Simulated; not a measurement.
# C4H5F: one molecule under many settings, part 2 of 2

Gaussian basis; the settings change from run to run. The steps go on from the part before.

### Step 8. B97/cc-pVDZ

Options: coordinates scaled by 1.05, the search for lower states set to full.

Input file in.yaml:

```yaml
crystal:
  periodic: [false, false, false]
  atoms:
    - {symbol: F, position_ang: [-2.072527, -0.375287, -1.414323]}
    - {symbol: C, position_ang: [-1.022508, 0.526133, -0.993826]}
    - {symbol: C, position_ang: [-0.063413, -0.138373, 0.001721]}
    - {symbol: C, position_ang: [0.356141, -1.186730, 0.745070]}
    - {symbol: C, position_ang: [1.225287, 0.116851, 0.867165]}
    - {symbol: H, position_ang: [-1.510382, 1.452940, -0.515622]}
    - {symbol: H, position_ang: [-0.445544, 0.871585, -1.928444]}
    - {symbol: H, position_ang: [0.221566, -2.256754, 1.080132]}
    - {symbol: H, position_ang: [1.151134, 0.765235, 1.809189]}
    - {symbol: H, position_ang: [2.247501, 0.170641, 0.351880]}
basis:
  gaussian: {orbitals: cc-pVDZ}
hamiltonian: {xc: {name: B97}}
scf: {lower_state_search: full}
output: {forces: true}
```

On the command line:

```
> dft run in.yaml --threads 2 --pin off --events-out ev --progress --plain --max-ram 4352MiB
```

Log:

```text
Functional definition: B97
  name "B97"
  cite "Becke, J. Chem. Phys. 107, 8554 (1997) doi:10.1063/1.475007"
  parameter cx = 0.1943
  parameter cx0 = 0.8094
  parameter cx1 = 0.5073
  parameter cx2 = 0.7481
  parameter css0 = 0.1737
  parameter css1 = 2.3487
  parameter css2 = -2.4868
  parameter cos0 = 0.9454
  parameter cos1 = 0.7471
  parameter cos2 = -4.5961
  exchange = spin_sum(e_x_unif_s*poly(b97_u_x, cx0, cx1, cx2)) + cx*exact_x
  correlation = spin_sum(e_c_pw_same_spin*poly(b97_u_same, css0, css1, css2))
      + integral(e_c_pw_opposite_spin*poly(b97_u_opposite, cos0, cos1, cos2))
869 factors; integrals over basis functions are off by at most 1.3e-3 eV
mean field evaluation 1: about -6936.9391 eV, gradient 3.9e1 eV
mean field evaluation 2: about -6937.1729 eV, gradient 3.9e1 eV
mean field evaluation 4: about -6941.0073 eV, gradient 6.2e0 eV
mean field evaluation 8: about -6941.1035 eV, gradient 1.1e0 eV
mean field evaluation 16: about -6941.1060 eV, gradient 2.0e-4 eV
mean field -6941.10603265 eV, -255.0809418494 hartree, gradient 2.1e-5 eV, S^2 0.000000; 0 other end points of the search recorded, 0 dependent functions left out
the calculation of the forces begins
reference -6941.10605258 eV, -255.0809425816 hartree; 19, 19 occupied and 76, 76 virtual orbitals, 869 factors
Total energy: -6941.10605258 eV, -255.0809425816 hartree
Atom 0 at    -2.072527    -0.375287    -1.414323 Å, force     1.419568     1.151630     0.595955 eV/Å
Atom 1 at    -1.022508     0.526133    -0.993826 Å, force    -0.135279    -0.239290    -0.004079 eV/Å
Atom 2 at    -0.063413    -0.138373     0.001721 Å, force     0.622328    -1.202259     0.953299 eV/Å
Atom 3 at     0.356141    -1.186730     0.745070 Å, force    -0.349722     1.734927    -0.969899 eV/Å
Atom 4 at     1.225287     0.116851     0.867165 Å, force    -0.422046    -0.291579    -0.198423 eV/Å
Atom 5 at    -1.510382     1.452940    -0.515622 Å, force     0.522828    -1.139479    -0.521957 eV/Å
Atom 6 at    -0.445544     0.871585    -1.928444 Å, force    -0.679442    -0.482609     1.071953 eV/Å
Atom 7 at     0.221566    -2.256754     1.080132 Å, force     0.138102     1.297925    -0.425357 eV/Å
Atom 8 at     1.151134     0.765235     1.809189 Å, force     0.047268    -0.742869    -1.055949 eV/Å
Atom 9 at     2.247501     0.170641     0.351880 Å, force    -1.163605    -0.086397     0.554458 eV/Å
Dipole moment:     0.192845     0.187413     0.067685 e Å
```

It took 4.2 s on 2 threads of Arm Neoverse V2, shared host.

Largest force 2.018 eV/Å, dipole 1.33 D.

### Step 9. BHLYP/def2-TZVPD

Options: D3(BJ) with three-body dispersion.

Input file in.yaml:

```yaml
crystal:
  periodic: [false, false, false]
  atoms:
    - {symbol: F, position_ang: [-1.973836, -0.357416, -1.346975]}
    - {symbol: C, position_ang: [-0.973817, 0.501079, -0.946501]}
    - {symbol: C, position_ang: [-0.060393, -0.131784, 0.001639]}
    - {symbol: C, position_ang: [0.339182, -1.130219, 0.709590]}
    - {symbol: C, position_ang: [1.166940, 0.111287, 0.825872]}
    - {symbol: H, position_ang: [-1.438459, 1.383752, -0.491068]}
    - {symbol: H, position_ang: [-0.424327, 0.830081, -1.836614]}
    - {symbol: H, position_ang: [0.211015, -2.149289, 1.028697]}
    - {symbol: H, position_ang: [1.096318, 0.728796, 1.723037]}
    - {symbol: H, position_ang: [2.140477, 0.162515, 0.335124]}
basis:
  gaussian: {orbitals: def2-TZVPD}
hamiltonian: {xc: {name: BHLYP}, dispersion: d3bjatm}
output: {forces: true}
```

Same command.

Log:

```text
Functional definition: BHLYP
  name "BHLYP"
  cite "Becke, J. Chem. Phys. 98, 1372 (1993) doi:10.1063/1.464304"
  cite "Becke, Phys. Rev. A 38, 3098 (1988) doi:10.1103/PhysRevA.38.3098"
  cite "Lee, Yang & Parr, Phys. Rev. B 37, 785 (1988) doi:10.1103/PhysRevB.37.785"
  parameter a = 0.5
  exchange = (1 - a)*b88_x + a*exact_x
  correlation = lyp_c
1390 factors; their error is unknown
mean field evaluation 1: about -6937.9193 eV, gradient 4.6e1 eV
mean field evaluation 2: about -6939.3335 eV, gradient 3.9e1 eV
mean field evaluation 4: about -6942.6192 eV, gradient 1.7e0 eV
mean field evaluation 8: about -6942.6246 eV, gradient 2.3e-2 eV
mean field evaluation 16: about -6942.6543 eV, gradient 3.3e-4 eV
mean field -6942.65433063 eV, -255.1378407505 hartree, gradient 1.7e-5 eV, S^2 0.000000; 0 other end points of the search recorded, 0 dependent functions left out
the calculation of the forces begins
reference -6942.65452289 eV, -255.1378478158 hartree; 19, 19 occupied and 214, 214 virtual orbitals, 1390 factors
Total energy: -6942.87143997 eV, -255.1458193715 hartree
Atom 0 at    -1.973836    -0.357416    -1.346975 Å, force     0.228355     0.176868     0.099143 eV/Å
Atom 1 at    -0.973817     0.501079    -0.946501 Å, force    -0.049595     0.271186    -0.148058 eV/Å
Atom 2 at    -0.060393    -0.131784     0.001639 Å, force     0.321202    -0.640774     0.498820 eV/Å
Atom 3 at     0.339182    -1.130219     0.709590 Å, force    -0.244953     0.429041    -0.356948 eV/Å
Atom 4 at     1.166940     0.111287     0.825872 Å, force     0.043589     0.064426     0.006847 eV/Å
Atom 5 at    -1.438459     1.383752    -0.491068 Å, force     0.110202    -0.309278    -0.154993 eV/Å
Atom 6 at    -0.424327     0.830081    -1.836614 Å, force    -0.207471    -0.135213     0.265409 eV/Å
Atom 7 at     0.211015    -2.149289     1.028697 Å, force     0.039012     0.325962    -0.103708 eV/Å
Atom 8 at     1.096318     0.728796     1.723037 Å, force     0.036920    -0.176181    -0.262478 eV/Å
Atom 9 at     2.140477     0.162515     0.335124 Å, force    -0.277260    -0.006036     0.155968 eV/Å
Dipole moment:     0.203010     0.194245     0.072531 e Å
```

Run time: 6.5 s. Hardware: 2 threads of Arm Neoverse V2, shared host; peak memory 0.6 GiB.

Largest force 0.873 eV/Å, dipole 1.39 D.

### Step 10. B3LYP/cc-pVTZ

This run has the search for lower states set to full.

in.yaml, as its differences from that of step 9:

```diff
@@ -14,4 +14,5 @@
 basis:
-  gaussian: {orbitals: def2-TZVPD}
-hamiltonian: {xc: {name: BHLYP}, dispersion: d3bjatm}
+  gaussian: {orbitals: cc-pVTZ}
+hamiltonian: {xc: {name: B3LYP}}
+scf: {lower_state_search: full}
 output: {forces: true}
```

Launched as before.

Log:

```text
Functional definition: B3LYP
  name "B3LYP"
  cite "Stephens, Devlin, Chabalowski & Frisch, J. Phys. Chem. 98, 11623 (1994) doi:10.1021/j100096a001"
  cite "Becke, Phys. Rev. A 38, 3098 (1988) doi:10.1103/PhysRevA.38.3098"
  cite "Lee, Yang & Parr, Phys. Rev. B 37, 785 (1988) doi:10.1103/PhysRevB.37.785"
  cite "Vosko, Wilk & Nusair, Can. J. Phys. 58, 1200 (1980) doi:10.1139/p80-159"
  parameter a0 = 0.2
  parameter ax = 0.72
  parameter ac = 0.81
  exchange = (1 - a0 - ax)*slater_x + ax*b88_x + a0*exact_x
  correlation = (1 - ac)*vwn_rpa_c + ac*lyp_c
1102 factors; their error is unknown
mean field evaluation 1: about -6938.9778 eV, gradient 5.7e1 eV
mean field evaluation 2: about -6935.9834 eV, gradient 6.5e1 eV
mean field evaluation 4: about -6946.2580 eV, gradient 2.9e0 eV
mean field evaluation 8: about -6946.2733 eV, gradient 5.4e-2 eV
mean field evaluation 16: about -6946.2592 eV, gradient 5.2e-4 eV
mean field -6946.25915360 eV, -255.2703155513 hartree, gradient 2.9e-5 eV, S^2 0.000000; 0 other end points of the search recorded, 0 dependent functions left out
the calculation of the forces begins
reference -6946.25940175 eV, -255.2703246704 hartree; 19, 19 occupied and 201, 201 virtual orbitals, 1102 factors
Total energy: -6946.25940175 eV, -255.2703246704 hartree
Atom 0 at    -1.973836    -0.357416    -1.346975 Å, force    -0.295280    -0.237196    -0.125160 eV/Å
Atom 1 at    -0.973817     0.501079    -0.946501 Å, force     0.172682     0.325091    -0.002532 eV/Å
Atom 2 at    -0.060393    -0.131784     0.001639 Å, force    -0.019988    -0.124188     0.031943 eV/Å
Atom 3 at     0.339182    -1.130219     0.709590 Å, force    -0.131392    -0.201380    -0.014418 eV/Å
Atom 4 at     1.166940     0.111287     0.825872 Å, force     0.291776     0.204046     0.136577 eV/Å
Atom 5 at    -1.438459     1.383752    -0.491068 Å, force     0.023656    -0.029162    -0.037224 eV/Å
Atom 6 at    -0.424327     0.830081    -1.836614 Å, force    -0.035159     0.003570     0.039824 eV/Å
Atom 7 at     0.211015    -2.149289     1.028697 Å, force     0.007866     0.077474    -0.025793 eV/Å
Atom 8 at     1.096318     0.728796     1.723037 Å, force     0.029496    -0.028826    -0.050616 eV/Å
Atom 9 at     2.140477     0.162515     0.335124 Å, force    -0.043657     0.010570     0.047398 eV/Å
Dipole moment:     0.169267     0.173332     0.055756 e Å
```

Wall time 4.2 s (2 threads of Arm Neoverse V2, shared host).

Largest force 0.399 eV/Å, dipole 1.19 D.

### Step 11. The runs in one table

```csv
level,charge,multiplicity,geometry,functions,energy (eV),time
wB97M-V/cc-pVTZ-DK,1,2,relaxed,220,-6937.885,31 s
r2SCAN50/ANO-RCC-VTZP,0,1,relaxed,220,-6945.414,9 s
BHLYP/6-31++G**,-1,2,scaled,125,-6938.924,13 s
CCSD(T)/def2-mTZVPP,0,1,relaxed,125,-6928.996,46 s
wB97X-V/def2-mTZVPP,0,1,scaled,125,-6940.758,7 s
PBE-QIDH/def2-TZVPP,0,1,relaxed,225,-6937.571,17 s
B97/cc-pVDZ,0,1,scaled,95,-6941.106,4.2 s
BHLYP/def2-TZVPD,0,1,relaxed,233,-6942.871,6.5 s
B3LYP/cc-pVTZ,0,1,relaxed,220,-6946.259,4.2 s
```

### Step 12. Outcome

The summary covers parts 1 to 2.

| quantity | value |
| --- | --- |
| runs | 9 |
| quickest | B97/cc-pVDZ, 4.2 s |
| slowest | CCSD(T)/def2-mTZVPP, 46 s |
| spread of total energies, same state and geometry | 17.3 eV |
| dipole, same state and geometry | 1.19 to 1.39 D |

What this shows: CCSD(T)/def2-mTZVPP took 11 times as long as B97/cc-pVDZ. The jobs differ in tasks and options as well as level. Total energies at one charge and spin differ by 17 eV between levels, so only differences within one level mean anything. At the PBE0-D4/def2-TZVP geometry and in the same state, runs without warnings or point charges leave forces up to 0.87 eV/Å (BHLYP/def2-TZVPD), against 5.5 eV/Å where the atoms were moved. At that geometry and state the dipole changes by 17 % between the lowest and highest value.
